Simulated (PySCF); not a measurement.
# Methoxyacetonitrile (C3H5NO): geometry, NMR shifts, spin-spin couplings, electronic excitations and core binding energies

Wanted: the NMR shifts, spin-spin couplings, electronic excitations and core binding energies of Methoxyacetonitrile (C3H5NO) (`COCC#N`), by calculation.

Programs: PySCF 2.14.0, with density-fitted response routines of our own. Each step states its level of theory. These are calculated values for one molecule in the gas phase, unless marked as measured. Atoms count from 0, in the outputs and in this text.

**1. The starting structure**

10 atoms, charge 0, multiplicity 1; geometry from: MMFF94s. The atoms were then displaced at random by about 0.03 Å, so the start is not that level's minimum.

Bonds of the start (Å): C0–O1 1.37, O1–C2 1.39, C2–C3 1.58, C3–N4 1.08, C0–H5 1.19, C0–H6 1.14, C0–H7 1.01, C2–H8 1.05, C2–H9 1.14.

**2. Geometry optimisation at PBE0-D3(BJ)/def2-SVP**

The job: settings as JSON, then the geometry in Å.

```
{"job": {"xc": "PBE0", "basis": "def2-SVP", "d3": "d3bj", "grid": 1, "shake": 0.03, "kind": "geom"}, "charge": 0, "multiplicity": 1}
C     -1.321260     0.102310     0.164230
O     -0.480810    -0.238720    -0.863410
C      0.763400    -0.577720    -0.352810
C      1.720890     0.615590     0.039670
N      2.244640     1.509050     0.339760
H     -2.353890     0.407150    -0.333940
H     -1.009090     1.081350     0.654920
H     -1.483040    -0.607510     0.865380
H      1.345070    -1.102210    -1.057490
H      0.698750    -1.266050     0.548110
```

Run with:

```console
$ OMP_NUM_THREADS=1 python probes_run.py task.json out
```

The driver reads the jobs from task.json and runs them one after another.

**Question.** This job is followed by: GIAO PBE0/pcSseg-1 NMR shielding, non-relativistic, gas phase; B3LYP/pcJ-1 indirect spin-spin coupling, non-relativistic, gas phase; TDDFT CAM-B3LYP/def2-SVPD, vertical, gas phase, core orbitals frozen in the response; GIAO wB97X-D/pcSseg-2 NMR shielding, non-relativistic, gas phase; delta-SCF UKS SCAN, pcX-2 on the ionised atom, pcseg-1 elsewhere, spin-free X2C. Predict these results of the whole session: point group; rotational constants (main isotopes); ¹³C shifts against TMS (PBE0/pcSseg-1); ¹H shifts against TMS (PBE0/pcSseg-1, means over atoms taken as alike); ¹⁷O shifts against H2O (PBE0/pcSseg-1); ¹⁵N shifts against NH3 (PBE0/pcSseg-1); largest coupling of the table (B3LYP/pcJ-1); lowest singlet (CAM-B3LYP/def2-SVPD); brightest single state of those computed; lowest triplet; vertical ionisation energy (ΔSCF); C1s binding energies, SCAN/pcX-2; O1s binding energies, SCAN/pcX-2; N1s binding energies, SCAN/pcX-2; range of the shift of N4.

**Answer**, as computed:

```
                                                              quantity                               value
                                                           point group                                  C1
                                  rotational constants (main isotopes)               12.15, 3.40, 2.87 GHz
                                ¹³C shifts against TMS (PBE0/pcSseg-1)               120.5, 58.3, 58.1 ppm
¹H shifts against TMS (PBE0/pcSseg-1, means over atoms taken as alike)                      3.94, 3.39 ppm
                                ¹⁷O shifts against H2O (PBE0/pcSseg-1)                             8.0 ppm
                                ¹⁵N shifts against NH3 (PBE0/pcSseg-1)                           317.0 ppm
                           largest coupling of the table (B3LYP/pcJ-1)             ¹J(C,H) C2–H8, 155.0 Hz
                                  lowest singlet (CAM-B3LYP/def2-SVPD)         7.27 eV (170 nm), f = 0.001
                              brightest single state of those computed         state 4, 8.07 eV, f = 0.033
                                                        lowest triplet                             6.20 eV
                                     vertical ionisation energy (ΔSCF)                            11.05 eV
                                      C1s binding energies, SCAN/pcX-2  C2 294.01, C0 292.79, C3 292.56 eV
                                      O1s binding energies, SCAN/pcX-2                        O1 539.42 eV
                                      N1s binding energies, SCAN/pcX-2                        N4 405.51 eV
                                              range of the shift of N4                  311.1 to 317.0 ppm
```

**Reading.** The start was shaken at random, so part of the energy gained undoes that. The most deshielded carbon is C3 (nitrile carbon), at 120.5 ppm: typical of a nitrile. The most deshielded hydrogen is H8, H9 (mean) (hydrogen on an sp3 CH2 bonded to O, α to a nitrile), at 3.94 ppm: its carbon carries O, which withdraws density. In the run at B3LYP/pcJ-1, the largest coupling of the table is C2–H8 (mean over like pairs), 155.0 Hz, of which the Fermi-contact term gives 154.0 Hz. Couplings across rotatable bonds belong to this one conformer; where others are populated, the observed values are averages. The lowest singlet, at 7.27 eV, is HOMO→LUMO 0.46, HOMO−1→LUMO+1 0.16 and is weak; of the 10 states computed, the strongest absorption comes from state 4 at 8.07 eV. The lowest triplet lies 1.07 eV below the lowest singlet (triplets in Tamm-Dancoff, singlets in full TDDFT). ΔSCF puts the ionisation energy at 11.05 eV, 1.02 eV above −ε(HOMO). The dipole moment, 3.27 D, compares with 2.98 D measured (one conformer here). The C1s levels kept as sound span 1.45 eV, from C3 (nitrile carbon) up to C2 (sp3 CH2 bonded to O, α to a nitrile). In ppm, N4 moves most: its shift spreads over 5.9 ppm, from 311.1 (wB97X-D/pcSseg-2) to 317.0 (PBE0/pcSseg-1). Most of that comes from the computed reference, not from the atom's own shielding.

**Sources of the measured values.**

From NIST CCCBDB Release 22 (SRD 101), experimental dipoles, for the gas: dipole moment 2.98 D.

Time and hardware: 6 timed runs behind this (inputs of 10 atoms) took 9.5 to 64 s of wall time each (median 37 s), on one thread of Intel Xeon Platinum 8488C. Among them: PBE0/pcSseg-1 NMR shielding, 9.5 s; B3LYP/pcJ-1 indirect spin-spin coupling, 18 s; PBE0-D3(BJ)/def2-SVP geometry optimisation, 32 s; wB97X-D/pcSseg-2 NMR shielding, 51 s; TDDFT CAM-B3LYP/def2-SVPD, 64 s. This isn't a like-for-like benchmark. The hosts were shared with other jobs, which can slow a run.
